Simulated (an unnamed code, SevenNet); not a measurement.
**How well does each level of theory give the formation enthalpy of rock-salt SnTe (cubic form, which distorts at low temperature)?**

Reference value: -0.315 ± 0.004 eV/atom (measured, 298 K, copied from a table, unchecked, no zero-point or thermal correction; as tabulated in Wang et al. (2021), doi:10.1038/s41598-021-94550-5).

```
level (code)                   value (eV/atom)  difference (eV/atom)
-----------------------------  ---------------  --------------------
SevenNet-l3i5                           -0.312                +0.003
LDA (unnamed code)                            -0.272                +0.043
PBE (unnamed code)                            -0.308                +0.007
PBE-D3(BJ) (unnamed code)                     -0.289                +0.026
r²SCAN-D4 (unnamed code)                      -0.322                -0.007
B3LYP (VWN-RPA form) (unnamed code)           -0.366                -0.051
HSE06 (unnamed code)                          -0.328                -0.013
```

Any of these levels can be the nearest once the reference is moved by up to 0.100 eV/atom (a margin picked here for doubts on the reference and the settings, and for temperature and zero-point motion) and values within 0.010 eV/atom count as equal.

The measured value isn't corrected to a static lattice, so vibrations enter the comparison.  Density-functional levels without +SOC have no spin–orbit coupling, which shifts binding energies of heavy elements. LDA, PBE, PBE-D3(BJ), r²SCAN-D4, B3LYP (VWN-RPA form), HSE06: symmetry holds this phase in the static calculation, where it need not be a minimum. PBE-D3(BJ): a distance lies near a switch of the dispersion term, which can move the cell. B3LYP (VWN-RPA form): the level has no dispersion term, and its trigonal tellurium, one of the two elements that the formation enthalpy is taken against, swells to 49.3 Å3/atom with its chains much too far apart, so this value also carries the level's poor description of tellurium. HSE06: exact exchange on metals is sensitive to the k mesh and can open a false gap. HSE06: the run warned that the count of filled bands differs between k points. Each level is taken at its own relaxed cell. The unnamed code's density-functional and Hartree–Fock values are scalar-relativistic unless marked +SOC, with PAW data made under PBE.

Machine-learned potentials (SevenNet-l3i5) are trained on DFT data: a solid inside that data is no test of them.

Differences are worked out from the printed values.

The unnamed code is a program for electronic structure.
